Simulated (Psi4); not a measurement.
**BLYP/aug-cc-pVDZ run of C2H2F2 (vinylidene fluoride)**

Aim: the vertical ionisation energy of C2H2F2 (vinylidene fluoride) at BLYP/aug-cc-pVDZ, from 2 runs. 

Program for the calculation: Psi4 1.11.

2 further runs of the same task are left out: 2 set aside as unsound or not needed.

**The experiment to reproduce.**

NIST CCCBDB quotes, for the gas: dipole moment 1.38 D.

The runs below are set against these values where they give the same quantity.

### Step 1. Starting point

C2H2F2: 6 atoms, total charge 0, spin state singlet. As SMILES, `C=C(F)F`. The shape is that of a PBE0-D4/def2-TZVP optimisation.

Bond lengths: C1–C2 1.315 Å, C2–F3 1.313 Å, C2–F4 1.313 Å, C1–H5 1.079 Å, C1–H6 1.079 Å. Angles: C1–C2–F3 125.2°, C1–C2–F4 125.2°, F3–C2–F4 109.6°, C2–C1–H5 119.7°, C2–C1–H6 119.7°, H5–C1–H6 120.6°.

### Step 2. A single-point energy at BLYP/aug-cc-pVDZ

File calc.dat:

```
memory 1600 MB

molecule system {
  C     -0.115900     0.471000    -0.544400
  C      0.105000    -0.394600     0.420100
  F     -0.454900    -0.363600     1.607600
  F      0.919200    -1.422100     0.343000
  H      0.394200     0.360600    -1.488400
  H     -0.805600     1.284800    -0.384200
  symmetry c1
  no_reorient
  no_com
}

set {
  basis                aug-cc-pVDZ
  puream               true
  e_convergence        1e-09
  d_convergence        1e-08
  scf_type             pk
  dft_radial_points    99
  dft_spherical_points 590
}

result, w = energy("blyp", return_wfn=True)
```

Run with:

```sh
$ psi4 calc.dat calc.out -n 1
```

calc.out:

```text
[...]
  Running in c1 symmetry.
[...]
  Nuclear repulsion =  118.253191627133290
[...]
  Multiplicity = 1
[...]
  Nalpha       = 16
  Nbeta        = 16
[...]
    Number of basis functions: 110
[...]
   @RKS iter   1:  -276.65361056716932    6.07064e-02   7.96580e-03 ADIIS/DIIS
[...]
   @RKS iter  11:  -277.05492403506133   -1.26192e-11   7.33153e-09 DIIS
[...]
    Orbital Energies [Eh]
    ---------------------
    Doubly Occupied:
       1A    -24.362943     2A    -24.362927     3A    -10.094684
       4A     -9.933815     5A     -1.199682     6A     -1.139095
       7A     -0.714437     8A     -0.586179     9A     -0.531720
      10A     -0.471266    11A     -0.469835    12A     -0.398953
      13A     -0.393266    14A     -0.384704    15A     -0.360853
      16A     -0.234061
[...]
  @RKS Final Energy:  -277.05492403506133
   => Energetics <=
    Nuclear Repulsion Energy =            118.2531916271332904
    One-Electron Energy =                -616.0427671274544537
    Two-Electron Energy =                 253.1662945227637067
    DFT Exchange-Correlation Energy =     -32.4316430575038481
    Empirical Dispersion Energy =           0.0000000000000000
    VV10 Nonlocal Energy =                  0.0000000000000000
    Total Energy =                       -277.0549240350613331
[...]
 Multipole Moments:
 ------------------------------------------------------------------------------------
     Multipole            Electronic (a.u.)      Nuclear  (a.u.)        Total (a.u.)
 ------------------------------------------------------------------------------------
 L = 1.  Multiply by 2.5417464519 to convert [e a0] to [Debye]
 Dipole X            :         -7.0694858            6.9955771           -0.0739086
 Dipole Y            :         26.6842673          -26.3947497            0.2895176
 Dipole Z            :        -28.5494649           28.2268391           -0.3226258
 Magnitude           :                                                    0.4397389
[...]
```

It took 20 s on 1 thread of Intel Xeon Platinum 8488C (Sapphire Rapids), shared host; peak memory 0.54 GiB.

### Step 3. The doublet cation: energy and gradient at UBLYP/aug-cc-pVDZ

File calc.in:

```
memory 1.6 GB

molecule {
  1 2
  C
  C 1 R2
  F 2 R3 1 A3
  F 2 R4 3 A4 1 D4
  H 1 R5 2 A5 3 D5
  H 1 R6 5 A6 2 D6

  R2 = 1.314656
  R3 = 1.313242
  A3 = 125.18537
  R4 = 1.313249
  A4 = 109.62663
  D4 = 179.9995
  R5 = 1.078669
  A5 = 119.68351
  D5 = -179.99828
  R6 = 1.078712
  A6 = 120.63326
  D6 = -179.99501
  symmetry c1
  no_reorient
  no_com
}

set reference uks
set puream true
set e_convergence 1e-09
set d_convergence 1e-08
set scf_type pk
set dft_radial_points 99
set dft_spherical_points 590
set maxiter 200

E, wfn = gradient("blyp/aug-cc-pVDZ", return_wfn=True)
oeprop(wfn, "MAYER_INDICES", "QUADRUPOLE", "LOWDIN_CHARGES")
print_variables()
```

Run with:

```sh
$ psi4 -i calc.in -o calc.out -n 1
```

calc.out:

```text
[...]
  Running in c1 symmetry.
[...]
  Nuclear repulsion =  118.253193135146773
[...]
  Multiplicity = 2
[...]
  Nalpha       = 16
  Nbeta        = 15
[...]
    Number of basis functions: 110
[...]
   @UKS iter   1:  -276.49475031811556    2.19567e-01   5.33730e-03 DIIS/ADIIS
[...]
   @UKS iter  12:  -276.67918606984318   -8.52651e-12   6.62095e-09 DIIS
[...]
   @S^2 Observed:                7.514675919E-01
[...]
    Orbital Energies [Eh]
    ---------------------
    Alpha Occupied:
       1A    -24.659455     2A    -24.659439     3A    -10.432408
       4A    -10.283147     5A     -1.488770     6A     -1.426234
       7A     -1.052417     8A     -0.871465     9A     -0.817370
      10A     -0.769233    11A     -0.767828    12A     -0.691255
      13A     -0.678623    14A     -0.672408    15A     -0.640610
      16A     -0.567683
    Alpha Virtual:
      17A     -0.338965    18A     -0.223845    19A     -0.208242
      20A     -0.170796    21A     -0.138921    22A     -0.128721
      23A     -0.128508    24A     -0.096271    25A     -0.093424
[...]
  @UKS Final Energy:  -276.67918606984318
   => Energetics <=
    Nuclear Repulsion Energy =            118.2531931351467733
    One-Electron Energy =                -606.5446809804293480
    Two-Electron Energy =                 243.6924257682985058
    DFT Exchange-Correlation Energy =     -32.0801239928591357
    Empirical Dispersion Energy =           0.0000000000000000
    VV10 Nonlocal Energy =                  0.0000000000000000
    Total Energy =                       -276.6791860698431833
[...]
  -Total Gradient:
     Atom            X                  Y                   Z
    ------   -----------------  -----------------  -----------------
       1       -0.000004937089     0.000022459455     0.087789930048
       2        0.000002648186     0.000000821415    -0.138577071996
       3       -0.000000364955    -0.005152725464     0.016778109529
       4       -0.000000304404     0.005156592589     0.016786217939
       5        0.000001573908    -0.012172226688     0.008613589703
       6        0.000001384602     0.012145197382     0.008596959156
[...]
 Multipole Moments:
 ------------------------------------------------------------------------------------
     Multipole            Electronic (a.u.)      Nuclear  (a.u.)        Total (a.u.)
 ------------------------------------------------------------------------------------
 L = 1.  Multiply by 2.5417464519 to convert [e a0] to [Debye]
 Dipole X            :         -0.0000603            0.0000859            0.0000257
 Dipole Y            :          0.0000062           -0.0000102           -0.0000040
 Dipole Z            :          3.1748206           -4.8925059           -1.7176853
 Magnitude           :                                                    1.7176853
 L = 2.  Multiply by 1.3450342976 to convert [e a0^2] to [Debye ang]
 Quadrupole XX       :        -14.0639598            0.0000000          -14.0639598
 Quadrupole XY       :          0.0004370           -0.0004546           -0.0000176
[...]
```

Wall time 39 s (1 thread of Intel Xeon Platinum 8488C (Sapphire Rapids), shared host); peak memory 0.55 GiB.

### Step 4. Results

Level: BLYP/aug-cc-pVDZ.

```
                                          quantity          value
                      singlet C2H2F2: total energy  -277.05492 Eh
                     singlet C2H2F2: dipole moment         1.12 D
                       singlet C2H2F2: HOMO energy       -6.37 eV
                       singlet C2H2F2: LUMO energy       -0.64 eV
                     singlet C2H2F2: HOMO–LUMO gap        5.73 eV
                      doublet cation: total energy  -276.67919 Eh
doublet cation: HOMO energy (highest over α and β)      -15.45 eV
 doublet cation: LUMO energy (lowest over α and β)      -14.10 eV
                              doublet cation: ⟨S²⟩          0.751
          doublet cation: largest force on an atom     7.126 eV/Å
vertical ionisation energy (to the doublet cation)      10.224 eV
```

Removing an electron at fixed nuclei costs 10.22 eV (986 kJ/mol). −ε(HOMO) before ionisation, 6.37 eV, is 3.86 eV below this ionisation energy. At BLYP/aug-cc-pVDZ: The measured dipole moment is 1.38 D (NIST CCCBDB); the computed value is 0.26 D (19 %) too low.
